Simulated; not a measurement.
**CHB (triplet): correlated methods under varied settings at distance B1–C2 = 1.189 Å**

Aim: run CHB (triplet) at one geometry under a spread of methods and options, and see what each costs and gives.

The runs use an electronic-structure code, Gaussian basis; the settings change from run to run.

25 further runs of the same task are left out: 2 for a mislabelled method, 1 for a known fault of the program, 18 that didn't finish, 4 set aside as unsound or not needed.

## Step 1: What is computed

The geometry derives from a PBE0/def2-TZVP stationary point (not a proven minimum). One bond is set to the value named and the two fragments are kept rigid.

3 atoms, charge 0, spin multiplicity 3.

Atoms are counted from 1 here; the program's logs count them from 0.

Bond lengths: B1–C2 1.189 Å, C2–H3 1.071 Å. Angles: B1–C2–H3 180.0°.

Geometry (Å):

```xyz
3

B     0.0000    0.0000    1.1496
C     0.0000    0.0000   -0.0394
H     0.0000    0.0000   -1.1102
```

## Step 2: NEVPT4(SD)(2,5)/6-31G

File in.yaml:

```yaml
crystal:
  periodic: [false, false, false]
  atoms:
    - {symbol: B, position_ang: [0.000000, 0.000000, 1.149601]}
    - {symbol: C, position_ang: [0.000000, 0.000000, -0.039399]}
    - {symbol: H, position_ang: [0.000000, 0.000000, -1.110201]}
basis:
  gaussian: {orbitals: 6-31G}
magnetization: {spin_polarized: false, initial_magnetization: 2}
correlation: {method: fic_nevpt4_sd, electrons: outside_noble_gas, active_space: {window: {electrons: 2, orbitals: 5}, states: [{multiplicity: 3, weights: [0.5, 0.5]}], root: 0}}
accuracy: high
scf: {lower_state_search: full}
```

Run with:

```sh
dft run in.yaml --threads 1 --pin off --events-out ev --progress --plain --max-ram 2393MiB
```

The log of the run:

```text
Functional definition: HF
  name "HF"
  cite "Fock, Z. Phys. 61, 126 (1930) doi:10.1007/BF01340294"
  parent pbe
  exchange = exact_x
  correlation = 0
457 factors; integrals over basis functions are off by at most 3.0e-9 eV
mean field evaluation 1: about -1709.9171 eV, gradient 1.5e1 eV
mean field evaluation 2: about -1709.9240 eV, gradient 1.5e1 eV
mean field evaluation 4: about -1711.3079 eV, gradient 1.9e0 eV
mean field evaluation 8: about -1711.3330 eV, gradient 5.9e-3 eV
mean field evaluation 16: about -1711.3330 eV, gradient 3.1e-5 eV
mean field evaluation 32: about -1683.0579 eV, gradient 5.5e1 eV
mean field evaluation 64: about -1711.3330 eV, gradient 8.5e-5 eV
mean field evaluation 96: about -1711.3330 eV, gradient 2.5e-8 eV
mean field -1711.33302423 eV, -62.8903286574 hartree, gradient 2.5e-8 eV, S^2 2.000000; 8 other end points of the search recorded, 0 dependent functions left out
reference -1711.33302423 eV, -62.8903286574 hartree; 7, 5 occupied and 13, 15 virtual orbitals, 457 factors
state -1711.30248913 eV, -62.8892065129 hartree
state -1703.35606109 eV, -62.5971806689 hartree
state -1711.30248913 eV, -62.8892065129 hartree; corrected -1714.48838779 eV, -63.0062861293 hartree
state -1703.35606109 eV, -62.5971806689 hartree; corrected -1705.81058895 eV, -62.6873829041 hartree
Total energy: -1714.48838779 eV, -63.0062861293 hartree
```

It took 0.72 s on 1 thread of Arm Neoverse V2, shared host.

From the report: 8 determinants; active occupations (of the averaged states) 1.00, 0.50, 0.50, 0.00, 0.00.

## Step 3: CASCI(12,8)/6-31G

File in.yaml:

```yaml
crystal:
  periodic: [false, false, false]
  atoms:
    - {symbol: B, position_ang: [0.000000, 0.000000, 1.149601]}
    - {symbol: C, position_ang: [0.000000, 0.000000, -0.039399]}
    - {symbol: H, position_ang: [0.000000, 0.000000, -1.110201]}
basis:
  gaussian: {orbitals: 6-31G}
magnetization: {spin_polarized: false, initial_magnetization: 2}
correlation: {active_space: {window: {electrons: 12, orbitals: 8}, fixed_orbitals: true, states: [{multiplicity: 3, weights: [1, 1, 1, 0.5]}]}}
accuracy: high
```

Launched as before.

The log of the run:

```text
Functional definition: HF
  name "HF"
  cite "Fock, Z. Phys. 61, 126 (1930) doi:10.1007/BF01340294"
  parent pbe
  exchange = exact_x
  correlation = 0
457 factors; integrals over basis functions are off by at most 3.0e-9 eV
mean field evaluation 1: about -1709.9171 eV, gradient 1.5e1 eV
mean field evaluation 2: about -1709.9240 eV, gradient 1.5e1 eV
mean field evaluation 4: about -1711.3079 eV, gradient 1.9e0 eV
mean field evaluation 8: about -1711.3330 eV, gradient 5.9e-3 eV
mean field evaluation 16: about -1711.3330 eV, gradient 3.1e-5 eV
mean field -1711.33302423 eV, -62.8903286574 hartree, gradient 2.5e-8 eV, S^2 2.000000; 2 other end points of the search recorded, 0 dependent functions left out
reference -1711.33302423 eV, -62.8903286574 hartree; 7, 5 occupied and 13, 15 virtual orbitals, 457 factors
state -1711.68439336 eV, -62.9032412345 hartree
state -1711.42101465 eV, -62.8935622455 hartree
state -1707.86171990 eV, -62.7627605762 hartree
state -1704.40052041 eV, -62.6355638408 hartree
Total energy: -1709.47639660 eV, -62.8220988505 hartree
```

Wall time 0.15 s (1 thread of Arm Neoverse V2, shared host).

From the report: 150 determinants; active occupations (of the averaged states) 2.00, 2.00, 2.00, 1.87, 1.43, 1.39, 1.25, 0.06.

## Step 4: BCCD on ROHF/6-31G

File in.yaml:

```yaml
crystal:
  periodic: [false, false, false]
  atoms:
    - {symbol: B, position_ang: [0.000000, 0.000000, 1.149601]}
    - {symbol: C, position_ang: [0.000000, 0.000000, -0.039399]}
    - {symbol: H, position_ang: [0.000000, 0.000000, -1.110201]}
basis:
  gaussian: {orbitals: 6-31G, fitting: {mean_field: def2-universal-jkfit}, point_charges: [{charge: -0.50, position_ang: [4.597, -0.233, -0.766]}]}
magnetization: {spin_polarized: false, initial_magnetization: 2}
correlation: {method: bccd, electrons: outside_noble_gas}
scf: {lower_state_search: full}
```

Launched as before.

The log of the run (excerpt; [...] marks lines left out):

```text
Functional definition: HF
  name "HF"
  cite "Fock, Z. Phys. 61, 126 (1930) doi:10.1007/BF01340294"
  parent pbe
[...]
168 factors; integrals over basis functions are off by at most 2.3e-2 eV
[...]
mean field -1711.35191113 eV, -62.8910227380 hartree, gradient 2.0e-6 eV, S^2 2.000000; 12 other end points of the search recorded, 0 dependent functions left out
[...]
determinant -1711.35191113 eV, -62.8910227380 hartree, with singles and doubles -1714.53877122 eV, -63.0081376861 hartree
determinant -1711.30920494 eV, -62.8894533146 hartree, with singles and doubles -1714.49808486 eV, -63.0066424901 hartree
determinant -1708.94740983 eV, -62.8026589452 hartree, with singles and doubles -1711.95669798 eV, -62.9132482447 hartree
determinant -1711.35191113 eV, -62.8910227380 hartree, with singles and doubles -1714.53948011 eV, -63.0081637375 hartree
determinant -1711.30920494 eV, -62.8894533146 hartree, with singles and doubles -1714.49879008 eV, -63.0066684063 hartree
2 core orbitals not correlated: weight in the atoms' cores, before any rotation towards them, 1.000 or more for the frozen orbitals, at most 0.000 for the correlated occupied ones
reference -1711.35191113 eV, -62.8910227380 hartree; 5, 3 occupied and 13, 15 virtual orbitals, 168 factors
second order -2.63168660 eV of doubles, -0.02215136 eV of singles
cycle   1  -3.18369362 eV  change    3.9e-3 eV  update   7.0e-3
[...]
cycle   9  -3.18207455 eV  change    3.4e-6 eV  update   4.0e-6
Total energy: -1714.53398568 eV, -63.0079618208 hartree
```

Run time: 0.42 s. Hardware: 1 thread of Arm Neoverse V2, shared host.

From the report: correlation -3.1821 eV; largest double amplitude 0.09.

## Step 5: CCSD on ROHF/6-31G

File in.yaml:

```yaml
crystal:
  periodic: [false, false, false]
  atoms:
    - {symbol: B, position_ang: [0.000000, 0.000000, 1.149601]}
    - {symbol: C, position_ang: [0.000000, 0.000000, -0.039399]}
    - {symbol: H, position_ang: [0.000000, 0.000000, -1.110201]}
basis:
  gaussian: {orbitals: 6-31G}
magnetization: {spin_polarized: false, initial_magnetization: 2}
correlation: {method: ccsd, electrons: outside_noble_gas}
scf: {lower_state_search: light}
```

Same command.

The log of the run (excerpt; [...] marks lines left out):

```text
Functional definition: HF
  name "HF"
  cite "Fock, Z. Phys. 61, 126 (1930) doi:10.1007/BF01340294"
  parent pbe
[...]
285 factors; integrals over basis functions are off by at most 2.1e-4 eV
[...]
mean field -1711.33299380 eV, -62.8903275391 hartree, gradient 4.8e-6 eV, S^2 2.000000; 3 other end points of the search recorded, 0 dependent functions left out
[...]
determinant -1711.33299380 eV, -62.8903275391 hartree, with singles and doubles -1714.51297736 eV, -63.0071897795 hartree
determinant -1708.86456625 eV, -62.7996144997 hartree, with singles and doubles -1711.87702984 eV, -62.9103204947 hartree
2 core orbitals not correlated: weight in the atoms' cores, before any rotation towards them, 1.000 or more for the frozen orbitals, at most 0.000 for the correlated occupied ones
reference -1711.33299380 eV, -62.8903275391 hartree; 5, 3 occupied and 13, 15 virtual orbitals, 285 factors
second order -2.62583902 eV of doubles, -0.02218100 eV of singles
cycle   1  -3.18023764 eV  change   -2.5e-4 eV  update   6.1e-4
[...]
cycle   7  -3.18068359 eV  change    2.0e-6 eV  update   3.0e-6
Total energy: -1714.51367739 eV, -63.0072155050 hartree
```

It took 0.3 s on 1 thread of Arm Neoverse V2, shared host.

From the report: correlation -3.1807 eV; T1 0.019; largest double amplitude 0.09.

## Step 6: BCCD(T) on UHF/6-31G

File in.yaml:

```yaml
crystal:
  periodic: [false, false, false]
  atoms:
    - {symbol: B, position_ang: [0.000000, 0.000000, 1.149601]}
    - {symbol: C, position_ang: [0.000000, 0.000000, -0.039399]}
    - {symbol: H, position_ang: [0.000000, 0.000000, -1.110201]}
basis:
  gaussian: {orbitals: 6-31G}
magnetization: {spin_polarized: true, initial_magnetization: 2}
correlation: {method: bccd_t, electrons: valence}
accuracy: high
output: {forces: true}
```

The command is unchanged.

The log of the run (excerpt; [...] marks lines left out):

```text
Functional definition: HF
  name "HF"
  cite "Fock, Z. Phys. 61, 126 (1930) doi:10.1007/BF01340294"
  parent pbe
[...]
457 factors; integrals over basis functions are off by at most 3.0e-9 eV
[...]
mean field -1711.39731205 eV, -62.8926911911 hartree, gradient 1.5e-8 eV, S^2 2.026199; 3 other end points of the search recorded, 0 dependent functions left out
determinant -1711.39731205 eV, -62.8926911911 hartree, with singles and doubles -1714.51356834 eV, -63.0072114975 hartree
determinant -1709.00958327 eV, -62.8049437770 hartree, with singles and doubles -1711.87925614 eV, -62.9104023098 hartree
2 core orbitals not correlated: weight in the atoms' cores, before any rotation towards them, 1.000 or more for the frozen orbitals, at most 0.000 for the correlated occupied ones
reference -1711.39731205 eV, -62.8926911911 hartree; 5, 3 occupied and 13, 15 virtual orbitals, 457 factors
second order -2.58455582 eV of doubles, -0.00000000 eV of singles
cycle   1  -3.11195502 eV  change    4.3e-3 eV  update   6.5e-3
[...]
cycle  23  -3.11110149 eV  change  -2.2e-10 eV  update  3.6e-10
perturbative correction -0.08018584 eV, -0.0029467753 hartree
[...]
Total energy: -1714.58859938 eV, -63.0099688372 hartree
Atom 0 at     0.000000     0.000000     1.149601 Å, force     0.000000    -0.000000    17.697342 eV/Å
Atom 1 at     0.000000     0.000000    -0.039399 Å, force    -0.000000    -0.000000   -17.437975 eV/Å
Atom 2 at     0.000000     0.000000    -1.110201 Å, force     0.000000     0.000000    -0.259367 eV/Å
Dipole moment:    -0.000000    -0.000000    -0.167656 e Å
```

Wall time 1 s (1 thread of Arm Neoverse V2, shared host).

From the report: ⟨S²⟩ of the determinant 2.026 (pure triplet: 2.00); correlation -3.1913 eV; largest double amplitude 0.09.

## Step 7: MRCISD+Q(relaxed)(6,4)/6-31G

File in.yaml:

```yaml
crystal:
  periodic: [false, false, false]
  atoms:
    - {symbol: B, position_ang: [0.000000, 0.000000, 1.149601]}
    - {symbol: C, position_ang: [0.000000, 0.000000, -0.039399]}
    - {symbol: H, position_ang: [0.000000, 0.000000, -1.110201]}
basis:
  gaussian: {orbitals: 6-31G}
magnetization: {spin_polarized: false, initial_magnetization: 2}
correlation: {method: fic_mrcisd_q_relaxed, electrons: valence, active_space: {window: {electrons: 6, orbitals: 4}, states: [{multiplicity: 3, weights: [1, 1, 1, 1]}]}}
```

Launched as before.

The log of the run (excerpt; [...] marks lines left out):

```text
Functional definition: HF
  name "HF"
  cite "Fock, Z. Phys. 61, 126 (1930) doi:10.1007/BF01340294"
  parent pbe
[...]
440 factors; integrals over basis functions are off by at most 1.1e-7 eV
[...]
mean field -1711.33302423 eV, -62.8903286572 hartree, gradient 4.9e-6 eV, S^2 2.000000; 2 other end points of the search recorded, 0 dependent functions left out
reference -1711.33302423 eV, -62.8903286572 hartree; 7, 5 occupied and 13, 15 virtual orbitals, 440 factors
state -1711.14362500 eV, -62.8833683640 hartree
state -1711.14362500 eV, -62.8833683640 hartree
state -1707.83851705 eV, -62.7619078871 hartree
state -1703.95203391 eV, -62.6190822662 hartree
contracted CI cycle   1: correlation 0.00000000 eV, 0.0000000000 hartree, residual 1.37e1 eV
contracted CI cycle   2: correlation -3.03639046 eV, -0.1115852913 hartree, residual 2.69e0 eV
[...]
contracted CI cycle   4: correlation -3.83137524 eV, -0.1408004432 hartree, residual 4.73e-1 eV
contracted CI cycle   5: correlation -3.83929607 eV, -0.1410915282 hartree, residual 2.03e-1 eV
contracted CI cycle   6: correlation -3.84078426 eV, -0.1411462180 hartree, residual 8.97e-2 eV
contracted CI cycle   7: correlation -3.84103488 eV, -0.1411554282 hartree, residual 3.89e-2 eV
contracted CI cycle   8: correlation -3.84107729 eV, -0.1411569869 hartree, residual 1.33e-2 eV
contracted CI cycle   9: correlation -3.84108178 eV, -0.1411571518 hartree, residual 4.28e-3 eV
contracted CI cycle  10: correlation -3.84108220 eV, -0.1411571671 hartree, residual 1.12e-3 eV
contracted CI cycle  11: correlation -3.84108223 eV, -0.1411571682 hartree, residual 3.17e-4 eV
contracted CI cycle  12: correlation -3.84108223 eV, -0.1411571683 hartree, residual 9.00e-5 eV
state -1703.95203391 eV, -62.6190822662 hartree; corrected -1708.27484843 eV, -62.7779427694 hartree
Total energy: -1712.39682537 eV, -62.9294226281 hartree
```

It took 0.63 s on 1 thread of Arm Neoverse V2, shared host.

From the report: 4 determinants; active occupations (of the averaged states) 1.75, 1.50, 1.50, 1.25.

## Step 8: NEVPT4(SD)(2,5)/6-31G*

File in.yaml:

```yaml
crystal:
  periodic: [false, false, false]
  atoms:
    - {symbol: B, position_ang: [0.000000, 0.000000, 1.149601]}
    - {symbol: C, position_ang: [0.000000, 0.000000, -0.039399]}
    - {symbol: H, position_ang: [0.000000, 0.000000, -1.110201]}
basis:
  gaussian: {orbitals: "6-31G*"}
magnetization: {spin_polarized: false, initial_magnetization: 2}
correlation: {method: fic_nevpt4_sd, electrons: outside_noble_gas, active_space: {window: {electrons: 2, orbitals: 5}}}
```

Launched as before.

The log of the run:

```text
Functional definition: HF
  name "HF"
  cite "Fock, Z. Phys. 61, 126 (1930) doi:10.1007/BF01340294"
  parent pbe
  exchange = exact_x
  correlation = 0
315 factors; integrals over basis functions are off by at most 9.2e-4 eV
mean field evaluation 1: about -1710.4293 eV, gradient 1.7e1 eV
mean field evaluation 2: about -1710.4375 eV, gradient 1.7e1 eV
mean field evaluation 4: about -1711.8731 eV, gradient 2.1e0 eV
mean field evaluation 8: about -1711.9011 eV, gradient 1.0e-4 eV
mean field evaluation 16: about -1711.9011 eV, gradient 2.4e-4 eV
mean field -1711.90113594 eV, -62.9112063776 hartree, gradient 2.0e-6 eV, S^2 2.000000; 2 other end points of the search recorded, 0 dependent functions left out
reference -1711.90113594 eV, -62.9112063776 hartree; 7, 5 occupied and 25, 27 virtual orbitals, 315 factors
state -1711.96943459 eV, -62.9137163068 hartree
state -1711.96943459 eV, -62.9137163068 hartree; corrected -1716.60341235 eV, -63.0840118483 hartree
WARN: 1 active orbitals are nearly empty or full. The corrections depend on them more than the energy does, and are more stable in an active space without them
Total energy: -1716.60341235 eV, -63.0840118483 hartree
```

It took 0.81 s on 1 thread of Arm Neoverse V2, shared host.

From the report: 8 determinants; active occupations 1.00, 1.00, 0.00, 0.00, 0.00. The report marks this result as in doubt.

## Step 9: CCSD on UHF/STO-3G

File in.yaml:

```yaml
crystal:
  periodic: [false, false, false]
  atoms:
    - {symbol: B, position_ang: [0.000000, 0.000000, 1.149601]}
    - {symbol: C, position_ang: [0.000000, 0.000000, -0.039399]}
    - {symbol: H, position_ang: [0.000000, 0.000000, -1.110201]}
basis:
  gaussian: {orbitals: STO-3G, point_charges: [{charge: 1.00, position_ang: [2.545, -0.589, -0.510]}]}
magnetization: {spin_polarized: true, initial_magnetization: 2}
correlation: {method: ccsd, electrons: valence}
output: {forces: true}
```

The command is unchanged.

The log of the run (excerpt; [...] marks lines left out):

```text
Functional definition: HF
  name "HF"
  cite "Fock, Z. Phys. 61, 126 (1930) doi:10.1007/BF01340294"
  parent pbe
[...]
142 factors; integrals over basis functions are off by at most 7.3e-5 eV
[...]
mean field -1690.11983228 eV, -62.1107582320 hartree, gradient 1.9e-6 eV, S^2 2.020185; 5 other end points of the search recorded, 0 dependent functions left out
determinant -1690.11983228 eV, -62.1107582320 hartree, with singles and doubles -1692.48388852 eV, -62.1976356962 hartree
determinant -1689.85902413 eV, -62.1011737091 hartree, with singles and doubles -1692.23383287 eV, -62.1884463206 hartree
determinant -1690.11983228 eV, -62.1107582320 hartree, with singles and doubles -1692.48436780 eV, -62.1976533096 hartree
determinant -1689.85902413 eV, -62.1011737091 hartree, with singles and doubles -1692.23437400 eV, -62.1884662069 hartree
2 core orbitals not correlated: weight in the atoms' cores, before any rotation towards them, 1.000 or more for the frozen orbitals, at most 0.000 for the correlated occupied ones
reference -1690.11983228 eV, -62.1107582320 hartree; 5, 3 occupied and 4, 6 virtual orbitals, 142 factors
second order -1.79825206 eV of doubles, -0.00000000 eV of singles
cycle   1  -2.36452979 eV  change    5.7e-6 eV  update   2.4e-6
[...]
cycle   5  -2.36452362 eV  change    9.5e-8 eV  update   6.3e-8
[...]
Total energy: -1692.48435590 eV, -62.1976528723 hartree
Atom 0 at     0.000000     0.000000     1.149601 Å, force    -0.004740     0.001097    16.390361 eV/Å
Atom 1 at     0.000000     0.000000    -0.039399 Å, force     0.522956    -0.121030   -15.407239 eV/Å
Atom 2 at     0.000000     0.000000    -1.110201 Å, force    -0.265507     0.061447    -1.139347 eV/Å
Dipole moment:    -0.038547     0.008921    -0.015098 e Å
```

It took 0.27 s on 1 thread of Arm Neoverse V2, shared host.

From the report: ⟨S²⟩ of the determinant 2.020 (pure triplet: 2.00); correlation -2.3645 eV; T1 0.017; largest double amplitude 0.12.

## Step 10: CISDTQ/STO-3G

File in.yaml:

```yaml
crystal:
  periodic: [false, false, false]
  atoms:
    - {symbol: B, position_ang: [0.000000, 0.000000, 1.149601]}
    - {symbol: C, position_ang: [0.000000, 0.000000, -0.039399]}
    - {symbol: H, position_ang: [0.000000, 0.000000, -1.110201]}
basis:
  gaussian: {orbitals: STO-3G, point_charges: [{charge: 0.50, position_ang: [2.869, -0.169, 0.433]}]}
magnetization: {spin_polarized: false, initial_magnetization: 2}
correlation: {active_space: {ras: {orbitals: [3, 2, 4], electrons: 8, max_holes: 4, max_particles: 4}, fixed_orbitals: true}}
output: {forces: true}
```

The command is unchanged.

The log of the run (excerpt; [...] marks lines left out):

```text
Functional definition: HF
  name "HF"
  cite "Fock, Z. Phys. 61, 126 (1930) doi:10.1007/BF01340294"
  parent pbe
[...]
142 factors; integrals over basis functions are off by at most 7.3e-5 eV
[...]
mean field -1689.87396263 eV, -62.1017226889 hartree, gradient 2.9e-6 eV, S^2 2.000000; 5 other end points of the search recorded, 0 dependent functions left out
reference -1689.87396263 eV, -62.1017226889 hartree; 7, 5 occupied and 4, 6 virtual orbitals, 142 factors
state -1692.40425596 eV, -62.1947092538 hartree
[...]
Total energy: -1692.40425596 eV, -62.1947092538 hartree
Atom 0 at     0.000000     0.000000     1.149601 Å, force     0.008359    -0.000492    16.520911 eV/Å
Atom 1 at     0.000000     0.000000    -0.039399 Å, force     0.173446    -0.010217   -15.369923 eV/Å
Atom 2 at     0.000000     0.000000    -1.110201 Å, force    -0.061172     0.003603    -1.157419 eV/Å
Dipole moment:    -0.022582     0.001330    -0.076867 e Å
```

Wall time 0.3 s (1 thread of Arm Neoverse V2, shared host).

From the report: 12,031 determinants.

## Step 11: All runs side by side

Where basis and cores are those of an earlier FCI/6-31G run (-1714.6134 eV), and the state is the same kind, the miss against it is given. † marks a result that the program doubts.

```csv
level,correlated,functions,energy (eV),from FCI (meV),time
"NEVPT4(SD)(2,5)/6-31G (lowest root of an average)",outside noble gas,20,-1714.4884,,0.72 s
"CASCI(12,8)/6-31G (mean of several states)",,20,-1709.4764,,0.15 s
BCCD on ROHF/6-31G (beside a point charge),outside noble gas,20,-1714.5340,,0.42 s
CCSD on ROHF/6-31G,outside noble gas,20,-1714.5137,99.8,0.3 s
BCCD(T) on UHF/6-31G,valence,20,-1714.5886,24.8,1 s
"MRCISD+Q(relaxed)(6,4)/6-31G (mean of several states)",valence,20,-1712.3968,,0.63 s
"NEVPT4(SD)(2,5)/6-31G* †",outside noble gas,32,-1716.6034,,0.81 s
CCSD on UHF/STO-3G (beside a point charge),valence,11,-1692.4844,,0.27 s
CISDTQ/STO-3G (beside a point charge),outside noble gas,11,-1692.4043,,0.3 s
```

## Step 12: Results

| quantity | value |
| --- | --- |
| runs | 9 |
| quickest | CASCI(12,8)/6-31G (mean of several states), 0.15 s |
| slowest | BCCD(T) on UHF/6-31G, 1 s |

Total energies in different bases, with other cores or another treatment of relativity can't be set against each other. BCCD(T) on UHF/6-31G took 7 times as long as CASCI(12,8)/6-31G (mean of several states); the jobs differ in more than the method. Among the correlated runs with a miss given, it spans +25 to +100 meV.
